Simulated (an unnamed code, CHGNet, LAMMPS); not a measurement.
**Cohesive energy of hcp Sc: levels of theory against measurement**

Reference value: 3.93 eV/atom (measured, static lattice: zero-point vibration energy added; as tabulated in Mejia-Rodriguez and Trickey (2018), arXiv:1807.09216).

| level (code) | value (eV/atom) | cell (Å³/atom) |
|---|---|---|
| Lennard-Jones uff-vdw (LAMMPS) | 0.01 | 23.22 |
| CHGNet-r²SCAN | 4.69 | 25.21 |
| LDA (unnamed code) | ___ | 22.53 |
| PBE (unnamed code) | ___ | 24.65 |
| PBEsol (unnamed code) | 4.54 | 23.65 |
| r²SCAN (unnamed code) | ___ | 24.93 |
| B3LYP (VWN-RPA form) (unnamed code) | 2.83 | 25.02 |
| r²SCAN0 (unnamed code) | 3.44 | 25.42 |
| Hartree–Fock (unnamed code) | 0.87 | 29.16 |

**Question.** Complete the blanks.

**Answer.** 
- LDA (unnamed code), value (eV/atom): 4.89
- PBE (unnamed code), value (eV/atom): 4.12
- r²SCAN (unnamed code), value (eV/atom): 3.99

Errors against the reference: Lennard-Jones uff-vdw -3.92 eV/atom, CHGNet-r²SCAN +0.76 eV/atom, LDA +0.96 eV/atom, PBE +0.19 eV/atom, PBEsol +0.61 eV/atom, r²SCAN +0.06 eV/atom, B3LYP (VWN-RPA form) -1.10 eV/atom, r²SCAN0 -0.49 eV/atom, Hartree–Fock -3.06 eV/atom.

Leaving aside Lennard-Jones uff-vdw (doubt noted below), CHGNet-r²SCAN (doubt noted below), B3LYP (VWN-RPA form) (doubt noted below), r²SCAN0 (doubt noted below), Hartree–Fock (doubt noted below): Of the ranked levels r²SCAN (+0.06 eV/atom) comes nearest. Among them LDA (+0.96 eV/atom) misses by most. Within 0.3 eV/atom: PBE, r²SCAN. All 4 levels lie above the reference.

Free atoms are spin-polarised, in the lowest state found; at levels without +SOC their spin–orbit coupling is left out.  Lennard-Jones uff-vdw: this is a force field's van der Waals term alone, without bonds or charges. CHGNet-r²SCAN: free atoms can lie outside what these potentials were trained on. B3LYP (VWN-RPA form), r²SCAN0, Hartree–Fock: the free atom's electronic state is in doubt. Each level is taken at its own relaxed cell. Cutoffs and k meshes differ between the levels. The unnamed code's density-functional and Hartree–Fock values are scalar-relativistic unless marked +SOC, with PAW data made under PBE.

Machine-learned potentials (CHGNet-r²SCAN) are trained on DFT data: a solid inside that data is no test of them.

Differences are worked out from the printed values.
